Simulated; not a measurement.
# AlSiH (triplet): the correlation ladder at distance Al2–H3 = 1.949 Å, 6-31G, part 2 of 2

Gaussian basis; 6-31G, core rule «outside noble gas», up to 10 orbitals frozen. The steps go on from the part before.

## Step 13: CASSCF and NEVPT2, 4 electrons in 4 orbitals

in.yaml reads:

```yaml
crystal:
  periodic: [false, false, false]
  atoms:
    - {symbol: Si, position_ang: [0.000000, 0.000000, 2.205311]}
    - {symbol: Al, position_ang: [0.000000, 0.000000, -0.128156]}
    - {symbol: H, position_ang: [0.000000, 0.000000, -2.077156]}
basis:
  gaussian: {orbitals: 6-31G}
magnetization: {spin_polarized: false, initial_magnetization: 2}
correlation: {method: sc_nevpt2, electrons: outside_noble_gas, active_space: {window: {electrons: 4, orbitals: 4}}}
```

The run is started by

```sh
$ dft run in.yaml --threads 1 --pin off --events-out ev --progress --plain --max-ram 2393MiB
```

The log of the run:

```text
Functional definition: HF
  name "HF"
  cite "Fock, Z. Phys. 61, 126 (1930) doi:10.1007/BF01340294"
  parent pbe
  exchange = exact_x
  correlation = 0
310 factors; integrals over basis functions are off by at most 1.2e-4 eV
mean field evaluation 1: about -14456.0763 eV, gradient 6.6e0 eV
mean field evaluation 2: about -14456.0784 eV, gradient 6.7e0 eV
mean field evaluation 4: about -14456.4754 eV, gradient 6.0e-1 eV
mean field evaluation 8: about -14456.4794 eV, gradient 1.0e-3 eV
mean field -14456.47939738 eV, -531.2658189001 hartree, gradient 6.9e-6 eV, S^2 2.000000; 0 other end points of the search recorded, 0 dependent functions left out
reference -14456.47939738 eV, -531.2658189001 hartree; 15, 13 occupied and 13, 15 virtual orbitals, 310 factors
state -14457.06884930 eV, -531.2874808585 hartree
state -14457.06884930 eV, -531.2874808585 hartree; corrected -14458.39077728 eV, -531.3360608156 hartree
Total energy: -14458.39077728 eV, -531.3360608156 hartree
```

Wall time 0.6 s (1 thread of Arm Neoverse V1, shared host).

From the report: 10 determinants; active occupations 1.94, 1.00, 1.00, 0.06.

## Step 14: CASSCF and MRCISD+Q, 8 electrons in 9 orbitals

Edit in.yaml of step 13 so:

```diff
@@ -9,2 +9,2 @@
 magnetization: {spin_polarized: false, initial_magnetization: 2}
-correlation: {method: sc_nevpt2, electrons: outside_noble_gas, active_space: {window: {electrons: 4, orbitals: 4}}}
+correlation: {method: fic_mrcisd_q, electrons: outside_noble_gas, active_space: {window: {electrons: 8, orbitals: 9}, shells: [{species: Al, l: s, shell: 3}, {species: Al, l: p, shell: 3}, {species: H, l: s, shell: 1}, {species: Si, l: s, shell: 3}, {species: Si, l: p, shell: 3}]}}
```

Same command.

The log of the run, cut to the lines that bear on the results:

```text
Functional definition: HF
  name "HF"
  cite "Fock, Z. Phys. 61, 126 (1930) doi:10.1007/BF01340294"
  parent pbe
[...]
544 factors; integrals over basis functions are off by at most 1.1e-7 eV
[...]
mean field -14456.47944629 eV, -531.2658206976 hartree, gradient 7.7e-6 eV, S^2 2.000000; 0 other end points of the search recorded, 0 dependent functions left out
reference -14456.47944629 eV, -531.2658206976 hartree; 15, 13 occupied and 13, 15 virtual orbitals, 544 factors
state -14458.42535725 eV, -531.3373316061 hartree
contracted CI cycle   1: correlation 0.00000000 eV, 0.0000000000 hartree, residual 4.50e0 eV
contracted CI cycle   2: correlation -0.61732979 eV, -0.0226864513 hartree, residual 1.03e0 eV
contracted CI cycle   3: correlation -0.64644008 eV, -0.0237562349 hartree, residual 2.48e-1 eV
contracted CI cycle   4: correlation -0.64796271 eV, -0.0238121903 hartree, residual 7.73e-2 eV
contracted CI cycle   5: correlation -0.64808141 eV, -0.0238165524 hartree, residual 1.96e-2 eV
contracted CI cycle   6: correlation -0.64809036 eV, -0.0238168815 hartree, residual 5.34e-3 eV
contracted CI cycle   7: correlation -0.64809106 eV, -0.0238169071 hartree, residual 1.47e-3 eV
contracted CI cycle   8: correlation -0.64809111 eV, -0.0238169088 hartree, residual 4.28e-4 eV
state -14458.42535725 eV, -531.3373316061 hartree; corrected -14459.08903230 eV, -531.3617212145 hartree
Total energy: -14459.08903230 eV, -531.3617212145 hartree
Checks for a lower state left out: starts, orbital_swaps
```

Wall time 5.5 s (1 thread of Arm Neoverse V1, shared host); peak memory 0.32 GiB.

From the report: 3,880 determinants; active occupations 1.98, 1.94, 1.91, 0.98, 0.98, 0.10, 0.04, 0.04, 0.02.

## Step 15: CASSCF and NEVPT2, 8 electrons in 9 orbitals

in.yaml reads:

```yaml
crystal:
  periodic: [false, false, false]
  atoms:
    - {symbol: Si, position_ang: [0.000000, 0.000000, 2.205311]}
    - {symbol: Al, position_ang: [0.000000, 0.000000, -0.128156]}
    - {symbol: H, position_ang: [0.000000, 0.000000, -2.077156]}
basis:
  gaussian: {orbitals: 6-31G}
magnetization: {spin_polarized: false, initial_magnetization: 2}
correlation: {method: sc_nevpt2, electrons: outside_noble_gas, active_space: {window: {electrons: 8, orbitals: 9}, shells: [{species: Al, l: s, shell: 3}, {species: Al, l: p, shell: 3}, {species: H, l: s, shell: 1}, {species: Si, l: s, shell: 3}, {species: Si, l: p, shell: 3}]}}
```

Same command.

The log of the run:

```text
Functional definition: HF
  name "HF"
  cite "Fock, Z. Phys. 61, 126 (1930) doi:10.1007/BF01340294"
  parent pbe
  exchange = exact_x
  correlation = 0
544 factors; integrals over basis functions are off by at most 1.1e-7 eV
mean field evaluation 1: about -14456.0760 eV, gradient 6.6e0 eV
mean field evaluation 2: about -14456.0784 eV, gradient 6.7e0 eV
mean field evaluation 4: about -14456.4755 eV, gradient 6.0e-1 eV
mean field evaluation 8: about -14456.4794 eV, gradient 9.9e-4 eV
mean field -14456.47944629 eV, -531.2658206976 hartree, gradient 7.7e-6 eV, S^2 2.000000; 0 other end points of the search recorded, 0 dependent functions left out
reference -14456.47944629 eV, -531.2658206976 hartree; 15, 13 occupied and 13, 15 virtual orbitals, 544 factors
state -14458.42535725 eV, -531.3373316061 hartree
state -14458.42535725 eV, -531.3373316061 hartree; corrected -14458.89192967 eV, -531.3544778264 hartree
Total energy: -14458.89192967 eV, -531.3544778264 hartree
Checks for a lower state left out: starts, orbital_swaps
```

It took 3.2 s on 1 thread of Arm Neoverse V1, shared host.

From the report: 3,880 determinants; active occupations 1.98, 1.94, 1.91, 0.98, 0.98, 0.10, 0.04, 0.04, 0.02.

## Step 16: Full CI

in.yaml reads:

```yaml
crystal:
  periodic: [false, false, false]
  atoms:
    - {symbol: Si, position_ang: [0.000000, 0.000000, 2.205311]}
    - {symbol: Al, position_ang: [0.000000, 0.000000, -0.128156]}
    - {symbol: H, position_ang: [0.000000, 0.000000, -2.077156]}
basis:
  gaussian: {orbitals: 6-31G}
magnetization: {spin_polarized: false, initial_magnetization: 2}
correlation: {method: fci, electrons: outside_noble_gas}
```

Launched as before.

The log of the run:

```text
Functional definition: HF
  name "HF"
  cite "Fock, Z. Phys. 61, 126 (1930) doi:10.1007/BF01340294"
  parent pbe
  exchange = exact_x
  correlation = 0
544 factors; integrals over basis functions are off by at most 1.1e-7 eV
mean field evaluation 1: about -14456.0760 eV, gradient 6.6e0 eV
mean field evaluation 2: about -14456.0784 eV, gradient 6.7e0 eV
mean field evaluation 4: about -14456.4755 eV, gradient 6.0e-1 eV
mean field evaluation 8: about -14456.4794 eV, gradient 9.9e-4 eV
mean field -14456.47944629 eV, -531.2658206976 hartree, gradient 7.7e-6 eV, S^2 2.000000; 0 other end points of the search recorded, 0 dependent functions left out
mean field evaluation 16: about -14456.5207 eV, gradient 2.5e-1 eV
10 core orbitals not correlated: weight in the atoms' cores, before any rotation towards them, 1.000 or more for the frozen orbitals, at most 0.000 for the correlated occupied ones
reference -14456.47944629 eV, -531.2658206976 hartree; 5, 3 occupied and 13, 15 virtual orbitals, 544 factors
state -14459.09230739 eV, -531.3618415719 hartree
Total energy: -14459.09230739 eV, -531.3618415719 hartree
```

Wall time 21 s (1 thread of Arm Neoverse V1, shared host); peak memory 0.29 GiB.

From the report: 2,340,352 determinants, symmetry A2.

## Step 17: How many determinants matter

Natural occupations of the FCI state about the gap (report; correlated orbitals 1 to 10): 1.965, 1.932, 1.894, 0.977, 0.977, 0.107, 0.045, 0.045, 0.024, 0.009. The count of effectively unpaired electrons, Σ n²(2 − n)², is 2.12; a single determinant of this spin has 2.

## Step 18: The ladder

The yardstick is full CI for this spin, exact in this basis with these frozen cores. Rows without a time come out of other runs: HF, MP2 and CCSD of CCSD(T), CCSDT of CCSDT(Q), CASSCF and MRCISD of the multireference runs.

Differences are taken before rounding.

| method | energy from the lowest RHF (kJ/mol) | from FCI (kJ/mol) | time |
| --- | --- | --- | --- |
| RHF | 0.0 | +252.1 |  |
| UHF | -4.7 | +247.4 |  |
| RMP2 | -172.4 | +79.7 |  |
| UMP2 | -172.8 | +79.3 |  |
| CISD | -226.7 | +25.5 | 0.9 s |
| RCCSD | -239.3 | +12.9 |  |
| UCCSD | -239.4 | +12.7 |  |
| RCCSD(T) | -247.7 | +4.4 | 0.72 s |
| UCCSD(T) | -247.8 | +4.3 | 0.93 s |
| BCCD(T) | -247.3 | +4.8 | 0.9 s |
| RCCSDT | -251.3 | +0.8 |  |
| UCCSDT | -251.3 | +0.8 |  |
| CISDTQ | -251.3 | +0.8 | 5.5 s |
| RCCSDT(Q) | -252.0 | +0.2 | 3.4 s |
| UCCSDT(Q) | -252.1 | +0.1 | 3.3 s |
| RCCSDTQ | -252.1 | 0.0 | 26 s |
| UCCSDTQ | -252.1 | 0.0 | 27 s |
| CASSCF pair | -56.9 | +195.2 |  |
| NEVPT2 pair | -184.4 | +67.7 | 0.6 s |
| MRCISD pair | -235.7 | +16.4 |  |
| MRCISD+Q pair | -252.5 | -0.4 | 0.87 s |
| CASSCF valence | -187.8 | +64.4 |  |
| NEVPT2 valence | -232.8 | +19.3 | 3.2 s |
| MRCISD valence | -250.3 | +1.8 |  |
| MRCISD+Q valence | -251.8 | +0.3 | 5.5 s |
| FCI | -252.1 | 0 | 21 s |

Among the levels timed on like hardware and quicker than the yardstick, those that no quicker one beats, quickest first: NEVPT2 pair (0.6 s, +67.7 kJ/mol); RCCSD(T) (0.72 s, +4.4 kJ/mol); MRCISD+Q pair (0.87 s, -0.4 kJ/mol); UCCSDT(Q) (3.3 s, +0.1 kJ/mol).

## Step 19: What came out

What follows sums up all 2 parts.

```
                         quantity                                                                                                            value
         FCI below the RHF energy                                                                                                       -2.6129 eV
                    RMP2 from FCI                                                                                                     +79.7 kJ/mol
                    UMP2 from FCI                                                                                                     +79.3 kJ/mol
                   RCCSD from FCI                                                                                                     +12.9 kJ/mol
                RCCSD(T) from FCI                                                                                                      +4.4 kJ/mol
                UCCSD(T) from FCI                                                                                                      +4.3 kJ/mol
               RCCSDT(Q) from FCI                                                                                                      +0.2 kJ/mol
               UCCSDT(Q) from FCI                                                                                                      +0.1 kJ/mol
             NEVPT2 pair from FCI                                                                                                     +67.7 kJ/mol
           MRCISD+Q pair from FCI                                                                                                      -0.4 kJ/mol
          NEVPT2 valence from FCI                                                                                                     +19.3 kJ/mol
levels within 1 kcal/mol (43 meV)  RCCSDT, UCCSDT, CISDTQ, RCCSDT(Q), UCCSDT(Q), RCCSDTQ, UCCSDTQ, MRCISD+Q pair, MRCISD valence, MRCISD+Q valence
                    T1 diagnostic                                                                                                            0.038
   effectively unpaired electrons                                                                                                             2.12
```

**Reading.** RCCSD(T) lands +4.4 kJ/mol from the yardstick (1.7 % of the correlation energy). MRCISD+Q pair falls below full CI: the +Q correction isn't variational, and the cores differ from full CI's. One determinant dominates. Of the multireference levels listed MRCISD+Q valence comes nearest in total energy (+0.3 kJ/mol), which doesn't show that its space is the better one. These misses are within one basis, not against nature; the frozen cores of restricted and unrestricted runs differ, which can shift their rows.

For cost: UCCSDT(Q) gets within 0.1 kJ/mol in 3.3 s, where FCI took 21 s; the quickest level in the cost chart, NEVPT2 pair, takes 0.6 s and misses by 67.7 kJ/mol.
